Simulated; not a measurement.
# KTaO3, first-principles data

KTaO3:
```cif
data_KO3Ta
_chemical_formula_sum 'K1 Ta1 O3'
_space_group_name_H-M_alt 'P 1'
_space_group_IT_number 1
_cell_length_a 4.02321
_cell_length_b 4.02321
_cell_length_c 4.02321
_cell_angle_alpha 90.000
_cell_angle_beta 90.000
_cell_angle_gamma 90.000
loop_
_space_group_symop_operation_xyz
  'x, y, z'
loop_
_atom_site_label
_atom_site_type_symbol
_atom_site_fract_x
_atom_site_fract_y
_atom_site_fract_z
_atom_site_occupancy
K1 K 0.50000 0.50000 0.50000 1
Ta1 Ta 0.00000 0.00000 0.00000 1
O1 O 0.00000 0.50000 0.00000 1
O2 O 0.50000 0.00000 0.00000 1
O3 O 0.00000 0.00000 0.50000 1
```

Space group Pm-3m (No. 221), cubic perovskite; conventional cell a = b = c = 4.023 Å, α = β = γ = 90.00°.

Method: PBE in a plane-wave PAW code. Structure relaxed to zero pressure with the same functional. Other levels are named where they apply.

Cell and energy:

- Volume per atom = 13.02 Å³
- Density = 6.83 g/cm³
- Formation energy from the elements (no fitted shifts) = -2.65 eV/atom

Electronic structure:

- Band gap = 2.17 eV (indirect)
- Valence-band maximum = at R
- Conduction-band minimum = at Γ
- Smallest direct gap on the standard path = 2.81 eV
- Electron effective mass, band 1 of 3 at the edge = 6.7 along [100], 0.61 along [110], 0.47 along [111] (mₑ)
- Electron effective mass, band 2 of 3 at the edge = 0.28 along [100], 0.47 along [110], 0.38 along [111] (mₑ)
- Electron effective mass, band 3 of 3 at the edge = 0.28 along [100], 0.28 along [110], 0.38 along [111] (mₑ)
- Electron effective mass with spin–orbit coupling, band 1 of 2 at the edge = 0.76 along [100], 0.53 along [110], 0.43 along [111] (mₑ)
- Electron effective mass with spin–orbit coupling, band 2 of 2 at the edge = 0.27 along [100], 0.32 along [110], 0.37 along [111] (mₑ)
- Gap with spin–orbit coupling = 2.03 eV

Mechanics:

Bulk modulus (Birch–Murnaghan fit): 189 GPa
Pressure derivative B′: 4.5

Measured values beside these (the calculation is for a static lattice, so differences also hold thermal and zero-point effects unless the basis says static lattice):

| quantity | measured | PBE | basis and source |
|---|---|---|---|
| gap (eV) | 3.64 | 2.17 (2.03 with spin–orbit coupling) | indirect; temperature not stated; as given in Burak Himmetoglu, Anderson Janotti, Journal of Physics Condensed Matter (2016), arXiv:1601.06205 |
| B₀ (GPa) | 220 | 189 | temperature not stated; as given in S. Tinte, M. G. Stachiotti, C. O. Rodriguez et al., Physical review. B, Condensed matter (1998), arXiv:cond-mat/9809379 |

The PBE relaxation kept the symmetry of its start. No spin polarisation was allowed. The references are the lowest solids computed at this level, not always the standard phases (solids in place of the gases). Scalar-relativistic: spin–orbit coupling is off unless named, which matters more the heavier the elements.

Potentials: the earlier of the program's two PAW sets.
